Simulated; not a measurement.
In PBE (plane waves, PAW), YSi2 in the hexagonal phase (P6/mmm; Y on 1a, Si on 2d) relaxes to a = 4.102 Å, c = 3.959 Å. Against the elements it lies at -0.54 eV/atom, with no fitted shifts.

Electronic character: metallic (no gap).

An equation-of-state fit gives a bulk modulus of 83.0 GPa.

Measured, for comparison: ΔH_f (eV/atom) -0.64 [room temperature; 298 K; as given in Amanda Wang, Ryan Kingsbury, Matthew McDermott et al., Scientific Reports (2021), doi:10.1038/s41598-021-94550-5] against -0.54. The calculation is for a static lattice.

Its axis ratio c/a = 0.97 departs by over 6 % from that of the usual cell of this phase: another minimum, or an error of the functional. The cell was relaxed with PBE under the symmetry of its start; whether a distortion lowers the energy is not shown. The run is not spin-polarised. The references are the lowest solids computed at this level, not always the standard phases. Spin–orbit coupling is left out wherever it is not named.

Potentials: the later of the program's two PAW sets.
